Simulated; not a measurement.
TiS2 (CdI2 type, space group No. 164), DFT-r²SCAN+D4 with PAW potentials, all energies at zero smearing, with the estimated change up to a 700 eV cutoff added, with one set of potentials and settings (totals compare only within such a set). Cell of 3 atoms (1 Ti, 2 S): -4320.837 eV.

```tsv
element	reference phase	E (eV/atom)
Ti	P6/mmm, 3 atoms in the cell	-2504.4629
S	P2/c, 32 atoms in the cell	-905.9097
```

Formation energy per atom, worked out: (-4320.837 − 1×(-2504.4629) − 2×(-905.9097))/3 = -1.518 eV/atom (-146 kJ per mol of atoms), at 0 K, without zero-point energy or fitted corrections.

Measured, for comparison: ΔH_f (eV/atom) -1.41 [room temperature; 298 K; as given in Yubo Zhang, Daniil A. Kitchaev, Julia Yang et al., npj Computational Materials (2018), doi:10.1038/s41524-018-0065-z] against -1.52. The calculation is for a static lattice.

Space group P-3m1 (CdI2 type). The cell was relaxed with r²SCAN+D4 under the symmetry of its start; phonons on a q-mesh show no instability. No spin polarisation was allowed. The references are the lowest solids computed at this level, not always the standard phases.

Potentials: the earlier of the program's two PAW sets. The files were generated under PBE; for other functionals the program regenerates the frozen cores, and for LDA and PBEsol the local potential too.
